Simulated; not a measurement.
System: chalcopyrite AgAlSe₂. Method: HSE06+SOC (PAW).

Run with plane-wave cutoff 460 eV, 6×6×6 k mesh, Fermi–Dirac smearing 0.01 eV, PAW data made under PBE.

Cell (measured lattice):

```cif
data_Ag4Al4Se8
_chemical_formula_sum 'Al4 Ag4 Se8'
_space_group_name_H-M_alt 'I-42d'
_space_group_IT_number 122
_space_group_name_Hall 'I -4 2bw'
_cell_length_a 5.95000
_cell_length_b 5.95000
_cell_length_c 10.75000
_cell_angle_alpha 90.000
_cell_angle_beta 90.000
_cell_angle_gamma 90.000
loop_
_atom_site_label
_atom_site_type_symbol
_atom_site_symmetry_multiplicity
_atom_site_Wyckoff_symbol
_atom_site_fract_x
_atom_site_fract_y
_atom_site_fract_z
_atom_site_occupancy
Al1 Al 4 b 0.00000 0.00000 0.50000 1
Ag1 Ag 4 a 0.00000 0.00000 0.00000 1
Se1 Se 8 d 0.27991 0.25000 0.12500 1
```
(The calculation used a cell of 8 atoms; values per cell refer to that cell.)

Problem. Predict the band gap and smallest direct gap on the k points sampled.

Solution. 
- band gap = 2.24 eV
- smallest direct gap on the k points sampled = 2.25 eV

Measured, for comparison: band gap 2.55 eV (temperature not stated, not corrected to a static lattice, direct or pseudo-direct at Γ; as tabulated in Ghosh et al. (2024), arXiv:2401.16805). Computed (rounded) less measured: band gap -0.31 eV.

Note: cell and atoms aren't relaxed at this level (largest force component 0.38 eV/Å, pressure 2.2 GPa).
